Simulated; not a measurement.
# BH₄ (doublet): inputs that go wrong at distance B1–H4 along a hydrogen transfer = 1.643 Å

2 inputs are run for BH₄ (doublet) as typed; the log has to tell whether the result can be used and what must change.

Method: the settings change from run to run; program: unnamed code, Gaussian basis.

7 further runs of the same task are left out: 4 that didn't finish, 3 set aside as unsound or not needed.

### 1 The geometry

The geometry derives from fragments relaxed apart (PBE0/def2-TZVP) and kept rigid, so it is no stationary point. A hydrogen atom is moved between rigid fragments.

5 atoms, charge 0, spin multiplicity 2.

Atoms are counted from 1 here; the program's logs count them from 0.

Bond lengths: B1–H2 1.193 Å, B1–H3 1.193 Å, H4–H5 0.820 Å. Angles: H2–B1–H3 120.0°.

### 2 Input 1

Input file in.yaml:

```yaml
crystal:
  periodic: [false, false, false]
  atoms:
    - {symbol: B, position_ang: [-0.197784, 0.000000, 0.000000]}
    - {symbol: H, position_ang: [-0.794517, 1.033571, 0.000000]}
    - {symbol: H, position_ang: [-0.794517, -1.033571, 0.000000]}
    - {symbol: H, position_ang: [1.445216, 0.000000, 0.000000]}
    - {symbol: H, position_ang: [2.265216, 0.000000, 0.000000]}
basis:
  gaussian: {orbitals: 6-31G}
magnetization: {spin_polarized: false, initial_magnetization: 1}
correlation: {method: sc_nevpt2, electrons: outside_noble_gas, active_space: {window: {electrons: 3, orbitals: 2}, states: [{multiplicity: 2, weights: [0.5, 1, 0.5]}]}}
accuracy: high
output: {forces: true}
```

Run with:

```
dft run in.yaml --threads 1 --pin off --events-out ev --progress --plain --max-ram 2393MiB
```

Output:

```text
Functional definition: HF
  name "HF"
  cite "Fock, Z. Phys. 61, 126 (1930) doi:10.1007/BF01340294"
  parent pbe
  exchange = exact_x
  correlation = 0
405 factors; integrals over basis functions are off by at most 2.1e-9 eV
mean field evaluation 1: about -729.5454 eV, gradient 8.9e0 eV
mean field evaluation 2: about -729.5412 eV, gradient 8.9e0 eV
mean field evaluation 4: about -730.1771 eV, gradient 6.9e-1 eV
mean field evaluation 8: about -730.1850 eV, gradient 4.3e-3 eV
mean field evaluation 16: about -729.6201 eV, gradient 3.1e0 eV
mean field -730.18501669 eV, -26.8338044262 hartree, gradient 1.8e-8 eV, S^2 0.750000; 4 other end points of the search recorded, 0 dependent functions left out
reference -730.18501669 eV, -26.8338044262 hartree; 5, 4 occupied and 12, 13 virtual orbitals, 405 factors
Error: 3 states are sought, and the space of determinants holds 2 states of this symmetry and spin
```

Wall time 0.09 s (1 thread of Arm Neoverse V2, shared host).

Diagnosis: The run stopped with an error. It says: «3 states are sought, and the space of determinants holds 2 states of this symmetry and spin». Cure: ask for fewer states or enlarge the space.

### 3 Input 2

Input file in.yaml:

```yaml
crystal:
  periodic: [false, false, false]
  atoms:
    - {symbol: B, position_ang: [-0.197784, 0.000000, 0.000000]}
    - {symbol: H, position_ang: [-0.794517, 1.033571, 0.000000]}
    - {symbol: H, position_ang: [-0.794517, -1.033571, 0.000000]}
    - {symbol: H, position_ang: [1.445216, 0.000000, 0.000000]}
    - {symbol: H, position_ang: [2.265216, 0.000000, 0.000000]}
basis:
  gaussian: {orbitals: def2-TZVP}
magnetization: {spin_polarized: true, initial_magnetization: 7}
hamiltonian: {xc: {name: r2SCAN}}
correlation: {method: ccsd, electrons: outside_noble_gas}
```

Same command.

Output, cut to the lines that bear on the results:

```text
Functional definition: r2SCAN
  name "r2SCAN"
  cite "Furness, Kaplan, Ning, Perdew & Sun, J. Phys. Chem. Lett. 11, 8208 (2020) doi:10.1021/acs.jpclett.0c02405"
  cite "Furness, Kaplan, Ning, Perdew & Sun, J. Phys. Chem. Lett. 11, 9248 (2020) doi:10.1021/acs.jpclett.0c03077"
  parent r2scan
[...]
394 factors; integrals over basis functions are off by at most 1.8e-3 eV
[...]
a density is far from that of the atoms, so the factors are made again for it
412 factors; integrals over basis functions are off by at most 1.8e-3 eV
[...]
mean field -708.51819488 eV, -26.0375634109 hartree, gradient 2.0e-6 eV, S^2 15.750009; 15 other end points of the search recorded, 0 dependent functions left out
1 core orbitals not correlated: weight in the atoms' cores, before any rotation towards them, 1.000 or more for the frozen orbitals, at most 0.000 for the correlated occupied ones
reference -704.38528391 eV, -25.8856817343 hartree; 7, 0 occupied and 47, 54 virtual orbitals, 412 factors
second order -1.07720480 eV of doubles, -0.09904069 eV of singles
cycle   1  -1.40382025 eV  change   -2.3e-1 eV  update   4.3e-2
[...]
cycle  11  -1.49517448 eV  change    3.9e-6 eV  update   8.6e-6
Total energy: -705.88045839 eV, -25.9406283830 hartree
```

Wall time 20 s (1 thread of Arm Neoverse V2, shared host).

What is wrong: The run converged, which proves nothing about the input. Far too many unpaired electrons are asked for. Its energy belongs to the state of multiplicity 8, not to the doublet that was meant. To mend it, set initial_magnetization to that of the wanted state.

### 4 How the runs ended

| input | level | ended | cause | time |
| --- | --- | --- | --- | --- |
| 1 | NEVPT2(3,2)/6-31G | stopped by an error | 3 states are sought, and the space of determinants holds 2 states of this symmetry and spin | 0.09 s |
| 2 | CCSD/def2-TZVP | converged | far too many unpaired electrons are asked for | 20 s |

1 stopped by an error, 1 converged. The input that converges on a wrong geometry or spin is the dangerous one: no error points at it, so geometry and ⟨S²⟩ have to be checked.
